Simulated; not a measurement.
# Al₂H₂ (singlet): correlated methods under varied settings at distance Al1–H3 = 2.195 Å

What do other methods and options give for Al₂H₂ (singlet) at this geometry, and how long do they take?

The runs use an electronic-structure code, Gaussian basis; the settings change from run to run.

9 further runs of the same task are left out: 8 that didn't finish, 1 set aside as unsound or not needed.

**1. The system**

The geometry derives from a PBE0/def2-TZVP stationary point (not a proven minimum). One bond is set to the value named and the two fragments are kept rigid.

4 atoms, charge 0, spin multiplicity 1.

Atoms are counted from 1 here; the program's logs count them from 0.

Bond lengths: Al1–Al2 2.634 Å, Al1–H4 1.823 Å, Al2–H4 1.894 Å. Angles: Al2–Al1–H4 46.0°, Al1–Al2–H4 43.8°, Al1–H4–Al2 90.2°.

**2. CASSCF(2,8)/def2-mTZVP**

File in.yaml:

```yaml
crystal:
  periodic: [false, false, false]
  atoms:
    - {symbol: Al, position_ang: [0.000000, 0.097520, 1.255606]}
    - {symbol: Al, position_ang: [0.000000, -0.014269, -1.376019]}
    - {symbol: H, position_ang: [0.000000, -0.962468, 3.177701]}
    - {symbol: H, position_ang: [0.000000, -1.266054, 0.045642]}
basis:
  gaussian: {orbitals: def2-mTZVP}
hamiltonian: {pseudopotentials: {relativity: scalar}}
correlation: {active_space: {window: {electrons: 2, orbitals: 8}, states: [{multiplicity: 1, weights: [0.5, 1, 1, 1]}]}}
```

Command:

```
> dft run in.yaml --threads 1 --pin off --events-out ev --progress --plain --max-ram 2393MiB
```

Output:

```text
Functional definition: HF
  name "HF"
  cite "Fock, Z. Phys. 61, 126 (1930) doi:10.1007/BF01340294"
  parent pbe
  exchange = exact_x
  correlation = 0
812 factors; integrals over basis functions are off by at most 2.1e-7 eV
mean field evaluation 1: about -13214.7881 eV, gradient 1.0e1 eV
mean field evaluation 2: about -13214.7889 eV, gradient 1.0e1 eV
mean field evaluation 4: about -13215.7376 eV, gradient 1.3e0 eV
mean field evaluation 8: about -13215.7604 eV, gradient 3.4e-4 eV
mean field -13215.76043975 eV, -485.6702381966 hartree, gradient 1.3e-6 eV, S^2 0.000000; 0 other end points of the search recorded, 0 dependent functions left out
reference -13215.76043975 eV, -485.6702381966 hartree; 14, 14 occupied and 36, 36 virtual orbitals, 812 factors
state -13216.15231350 eV, -485.6846392914 hartree
state -13214.12245483 eV, -485.6100433612 hartree
state -13212.21929473 eV, -485.5401035176 hartree
state -13211.88838250 eV, -485.5279427172 hartree
Total energy: -13213.23036823 eV, -485.5772597833 hartree
Relativity: scalar
```

It took 3.8 s on 1 thread of Arm Neoverse V1, shared host.

From the report: 64 determinants; active occupations (of the averaged states) 0.81, 0.79, 0.25, 0.14, 0.01, 0.00, 0.00, 0.00.

**3. NEVPT2(16,9)/6-31G**

File in.yaml:

```yaml
crystal:
  periodic: [false, false, false]
  atoms:
    - {symbol: Al, position_ang: [0.000000, 0.097520, 1.255606]}
    - {symbol: Al, position_ang: [0.000000, -0.014269, -1.376019]}
    - {symbol: H, position_ang: [0.000000, -0.962468, 3.177701]}
    - {symbol: H, position_ang: [0.000000, -1.266054, 0.045642]}
basis:
  gaussian: {orbitals: 6-31G}
correlation: {method: sc_nevpt2, electrons: all, active_space: {window: {electrons: 16, orbitals: 9}}}
scf: {lower_state_search: off}
```

Same command.

Output, shortened:

```text
Functional definition: HF
  name "HF"
  cite "Fock, Z. Phys. 61, 126 (1930) doi:10.1007/BF01340294"
  parent pbe
[...]
340 factors; integrals over basis functions are off by at most 1.4e-4 eV
[...]
mean field -13192.82607743 eV, -484.8274159267 hartree, gradient 4.4e-6 eV, S^2 0.000000; 0 other end points of the search recorded, 0 dependent functions left out
reference -13192.82607743 eV, -484.8274159267 hartree; 14, 14 occupied and 16, 16 virtual orbitals, 340 factors
state -13193.21691351 eV, -484.8417788880 hartree
state -13193.21691351 eV, -484.8417788880 hartree; corrected -13194.58627701 eV, -484.8921020682 hartree
WARN: 6 active orbitals are nearly empty or full. The corrections depend on them more than the energy does, and are more stable in an active space without them
Total energy: -13194.58627701 eV, -484.8921020682 hartree
Checks for a lower state left out: stability, starts, cluster_reference, orbital_swaps, neighbouring_geometries, increment
```

Wall time 1.2 s (1 thread of Arm Neoverse V1, shared host).

From the report: 45 determinants; active occupations 2.00, 2.00, 2.00, 2.00, 2.00, 2.00, 2.00, 1.93, 0.07. The report marks this result as in doubt.

**4. CCSDT(Q)/B on RHF/def2-mTZVP**

Changes to in.yaml since step 3:

```diff
@@ -8,4 +8,5 @@
 basis:
-  gaussian: {orbitals: 6-31G}
-correlation: {method: sc_nevpt2, electrons: all, active_space: {window: {electrons: 16, orbitals: 9}}}
-scf: {lower_state_search: off}
+  gaussian: {orbitals: def2-mTZVP}
+magnetization: {spin_polarized: false}
+correlation: {method: ccsdt_q_b, electrons: outside_noble_gas}
+output: {forces: true}
```

The command is unchanged.

Output, shortened:

```text
Functional definition: HF
  name "HF"
  cite "Fock, Z. Phys. 61, 126 (1930) doi:10.1007/BF01340294"
  parent pbe
[...]
812 factors; integrals over basis functions are off by at most 2.1e-7 eV
[...]
mean field -13194.22951198 eV, -484.8789911954 hartree, gradient 1.3e-6 eV, S^2 0.000000; 0 other end points of the search recorded, 0 dependent functions left out; unrestricted orbitals would lower it
10 core orbitals not correlated: weight in the atoms' cores, before any rotation towards them, 1.000 or more for the frozen orbitals, at most 0.000 for the correlated occupied ones
reference -13194.22951198 eV, -484.8789911954 hartree; 4, 4 occupied and 36, 36 virtual orbitals, 812 factors
second order -2.59915009 eV of doubles, -0.00000000 eV of singles
cycle   1  -3.19901399 eV  change   -6.0e-1 eV  update   1.0e-1
[...]
cycle  18  -3.78662941 eV  change    5.3e-7 eV  update   3.3e-7
perturbative correction -0.00790044 eV, -0.0002903359 hartree
[...]
Total energy: -13198.02404183 eV, -485.0184375954 hartree
Atom 0 at     0.000000     0.097520     1.255606 Å, force     0.000000    -0.837716     1.936330 eV/Å
Atom 1 at     0.000000    -0.014269    -1.376019 Å, force    -0.000000    -0.129994    -0.060661 eV/Å
Atom 2 at     0.000000    -0.962468     3.177701 Å, force     0.000000     0.916299    -1.723698 eV/Å
Atom 3 at     0.000000    -1.266054     0.045642 Å, force     0.000000     0.051411    -0.151971 eV/Å
Dipole moment:     0.000000     0.129624    -0.421117 e Å
```

Run time: 58 s. Hardware: 1 thread of Arm Neoverse V1, shared host; peak memory 0.83 GiB.

From the report: correlation -3.7945 eV; T1 0.029; largest double amplitude 0.15.

**5. CCSDT(Q)/B on RHF/def2-SVP**

Changes to in.yaml since step 4:

```diff
@@ -8,5 +8,6 @@
 basis:
-  gaussian: {orbitals: def2-mTZVP}
+  gaussian: {orbitals: def2-SVP}
 magnetization: {spin_polarized: false}
 correlation: {method: ccsdt_q_b, electrons: outside_noble_gas}
+accuracy: high
 output: {forces: true}
```

Launched as before.

Output, shortened:

```text
Functional definition: HF
  name "HF"
  cite "Fock, Z. Phys. 61, 126 (1930) doi:10.1007/BF01340294"
  parent pbe
[...]
864 factors; integrals over basis functions are off by at most 3.4e-9 eV
[...]
mean field -13189.92104705 eV, -484.7206580296 hartree, gradient 1.2e-8 eV, S^2 0.000000; 1 other end points of the search recorded, 0 dependent functions left out; unrestricted orbitals would lower it
10 core orbitals not correlated: weight in the atoms' cores, before any rotation towards them, 1.000 or more for the frozen orbitals, at most 0.000 for the correlated occupied ones
reference -13189.92104705 eV, -484.7206580296 hartree; 4, 4 occupied and 32, 32 virtual orbitals, 864 factors
second order -3.14463987 eV of doubles, -0.00000000 eV of singles
cycle   1  -3.80916895 eV  change   -6.6e-1 eV  update   1.0e-1
[...]
cycle  31  -4.39921776 eV  change  -2.7e-10 eV  update  2.9e-10
perturbative correction -0.00935817 eV, -0.0003439064 hartree
[...]
Total energy: -13194.32962299 eV, -484.8826702069 hartree
Atom 0 at     0.000000     0.097520     1.255606 Å, force    -0.000000    -1.020922     2.042609 eV/Å
Atom 1 at     0.000000    -0.014269    -1.376019 Å, force    -0.000000    -0.167823     0.051957 eV/Å
Atom 2 at     0.000000    -0.962468     3.177701 Å, force     0.000000     1.039402    -1.948412 eV/Å
Atom 3 at     0.000000    -1.266054     0.045642 Å, force     0.000000     0.149342    -0.146154 eV/Å
Dipole moment:     0.000000     0.109138    -0.366369 e Å
```

Run time: 61 s. Hardware: 1 thread of Arm Neoverse V1, shared host; peak memory 1.1 GiB.

From the report: correlation -4.4086 eV; T1 0.026; largest double amplitude 0.15.

**6. The runs in one table**

 † marks a result that the program doubts.

```tsv
level	correlated	functions	energy (eV)	time
CASSCF(2,8)/def2-mTZVP (mean of several states, relativity set)		50	-13213.2304	3.8 s
NEVPT2(16,9)/6-31G †	all	30	-13194.5863	1.2 s
CCSDT(Q)/B on RHF/def2-mTZVP	outside noble gas	50	-13198.0240	58 s
CCSDT(Q)/B on RHF/def2-SVP	outside noble gas	46	-13194.3296	61 s
```

**7. Results**

| quantity | value |
| --- | --- |
| runs | 4 |
| quickest | NEVPT2(16,9)/6-31G †, 1.2 s |
| slowest | CCSDT(Q)/B on RHF/def2-SVP, 61 s |

**Reading.** Total energies in different bases, with other cores or another treatment of relativity can't be set against each other. CCSDT(Q)/B on RHF/def2-SVP took 49 times as long as NEVPT2(16,9)/6-31G †; the jobs differ in more than the method.
